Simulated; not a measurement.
According to DFT-PBEsol with PAW potentials, Ca in the fcc (Cu type) structure (Fm-3m) relaxes to a = 5.455 Å. Ca has 12 nearest neighbours from 3.86 Å (cuboctahedral).

Electronic character: metallic (no gap).

An equation-of-state fit gives a bulk modulus of 17.9 GPa. The relaxed-ion elastic constants in GPa are C11 = 23.1, C12 = 15.7, C44 = 16.2. The elastic constants imply a Debye temperature near 227 K.

Measured, for comparison: a (Å) 5.553 [static lattice; 0 K; as given in Gábor I. Csonka, John P. Perdew, Adrienn Ruzsinszky et al., Physical Review B (2009), arXiv:0903.4037] against 5.455; B₀ (GPa) 18.6 [static lattice; 0 K; sources disagree; as given in H. Levämäki, M. P. J. Punkkinen, K. Kokko et al., Physical Review B (2014), arXiv:1402.3671] against 17.9; C44 (GPa) 16.0 [temperature not stated; as given in Travis E. Jones, Mark E. Eberhart, Dennis P. Clougherty, Physical Review Letters (2010), arXiv:1012.0803] against 16.2. The calculation is for a static lattice.

The cell was relaxed with PBEsol under the symmetry of its start. As this level gives no gap, shear constants depend on the k-mesh and smearing (Fermi–Dirac, 0.1 eV here).

Potentials: the earlier of the program's two PAW sets. The files were generated under PBE; for other functionals the program regenerates the frozen cores, and for LDA and PBEsol the local potential too.
